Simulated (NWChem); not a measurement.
# TDA-PBE0/def2-SVP run of C6H6 (fulvene)

Wanted: the vertical excitations of C6H6 (fulvene). 

The results are computed with NWChem 7.3.0.

1 further run of the same task is left out (set aside as unsound or not needed).

**Experimental background.**

NIST CCCBDB quotes, for the gas: dipole moment 0.42 D.

How close the calculation comes is told below.

## Step 1: Starting point

The species is C6H6 (12 atoms), meant as a singlet with charge 0. As SMILES, `C=C1C=CC=C1`. Geometry: relaxed at PBE0-D4/def2-TZVP.

Bond lengths: C1–C2 1.336 Å, C2–C3 1.465 Å, C3–C4 1.346 Å, C4–C5 1.466 Å, C2–C6 1.465 Å, C5–C6 1.346 Å, C1–H7 1.084 Å, C1–H8 1.084 Å, C3–H9 1.081 Å, C4–H10 1.082 Å, C5–H11 1.082 Å, C6–H12 1.081 Å. Some angles: C1–C2–C3 126.8°, C1–C2–C6 126.8°, C3–C2–C6 106.3°, C2–C3–C4 107.8°, C3–C4–C5 109.0°, C4–C5–C6 109.0°, C2–C6–C5 107.8°, C2–C1–H7 121.3°, C2–C1–H8 121.3°, C2–C3–H9 124.6°.

## Step 2: The vertical excitations at TDA-PBE0/def2-SVP

The input, c6h6.nw:

```
start c6h6
title "C6H6 PBE0"
memory stack 880 mb heap 220 mb global 1100 mb
charge 0
geometry units angstroms noautosym nocenter noautoz
 C       -0.818100      -1.597600       0.906600
 C       -0.269900      -0.537800       0.305500
 C        0.652900       0.430400       0.902600
 C        0.964800       1.337500      -0.041700
 C        0.261500       0.997400      -1.282700
 C       -0.471600      -0.113400      -1.081700
 H       -1.493400      -2.259800       0.376500
 H       -0.605400      -1.830200       1.944100
 H        1.002400       0.394600       1.924400
 H        1.624900       2.186300       0.076600
 H        0.333200       1.561600      -2.202900
 H       -1.104400      -0.624200      -1.793300
end
basis spherical bse
 * library def2-SVP
end
dft
 xc pbe0
 grid xcoarse
 convergence energy 1e-08
 maxiter 100
 mulliken
 noprint "final vectors analysis"
end
tddft
 cis
 nroots 4
 notriplet
end
task tddft energy
```

The run is started by

```bash
$ nwchem c6h6.nw > c6h6.out
```

Output:

```text
[...]
          Wavefunction type:  closed shell.
          No. of atoms     :    12
          No. of electrons :    42
[...]
          Charge           :     0
          Spin multiplicity:     1
[...]
          AO basis - number of functions:   114
[...]
              XC Information
              --------------
                         PBE0 Method XC Functional
                     Hartree-Fock (Exact) Exchange  0.250
          PerdewBurkeErnzerhof Exchange Functional  0.750
            Perdew 1991 LDA Correlation Functional  1.000 local
           PerdewBurkeErnz. Correlation Functional  1.000 non-local
[...]
 d= 0,ls=0.0,diis     1   -231.6974838063 -4.33D+02  6.41D-03  3.44D-01     1.1
[...]
 d= 0,ls=0.0,diis    10   -231.7431535936 -8.03D-09  5.00D-07  3.09D-09     8.9
         Total DFT energy =     -231.743153593639
      One electron energy =     -710.171114158596
           Coulomb energy =      311.207868191954
    Exchange-Corr. energy =      -34.443469108730
 Nuclear repulsion energy =      201.663561481734
[...]
      Total Density - Mulliken Population Analysis
     ---------------------------------------------
    Atom       Charge   Shell Charges
 -----------   ------   -------------------------------------------------------
    1 C    6     6.03   1.99  0.91  0.25  2.04  0.81  0.03
    2 C    6     6.08   1.99  0.93  0.17  2.08  0.86  0.05
    3 C    6     6.00   1.99  0.91  0.29  2.09  0.69  0.03
    4 C    6     6.02   1.99  0.91  0.29  2.07  0.73  0.04
    5 C    6     6.02   1.99  0.91  0.29  2.07  0.73  0.04
    6 C    6     6.00   1.99  0.91  0.29  2.09  0.69  0.03
    7 H    1     0.95   0.74  0.18  0.02
    8 H    1     0.95   0.74  0.18  0.02
    9 H    1     0.99   0.75  0.21  0.02
   10 H    1     0.98   0.75  0.21  0.02
[...]
  Root   1 singlet a              0.132075068 a.u.                3.5939 eV
[...]
     Dipole Oscillator Strength                    0.0167730216
[...]
     Total Oscillator Strength                     0.0167738483
[...]
  Root   2 singlet a              0.217483287 a.u.                5.9180 eV
[...]
  Root   3 singlet a              0.228460731 a.u.                6.2167 eV
[...]
     Dipole Oscillator Strength                    0.0000002398
[...]
     Total Oscillator Strength                     0.0000003250
[...]
  Root   4 singlet a              0.256532621 a.u.                6.9806 eV
[...]
     Dipole Oscillator Strength                    0.0010834972
[...]
     Total Oscillator Strength                     0.0010836288
[...]
```

Wall time 32 s (1 thread of AMD EPYC 9R45 (Zen 5), shared host); peak memory 0.11 GiB.

The roots found:

```
excited state  energy (eV)  strength      label
            1        3.594    0.0168  singlet a
            2        5.918    0.4645  singlet a
            3        6.217    0.0000  singlet a
            4        6.981    0.0011  singlet a
```

## Step 3: Outcome

Level: TDA-PBE0/def2-SVP.

| quantity | value |
| --- | --- |
| ground-state or mean-field energy | -231.74315 Eh |
| dipole moment (of the density that the program reports) | 0.66 D |
| lowest singlet excitation energy | 3.59 eV |

The brightest of the 4 transitions from the ground state lies at 5.92 eV (210 nm, f = 0.464); the lowest, at 3.59 eV, has f = 0.017. Mulliken charges run from -0.08 on C2 to +0.05 on H7. Experiment gives 0.42 D for the dipole moment (NIST CCCBDB), so the computed value is 0.24 D (57 %) too high.
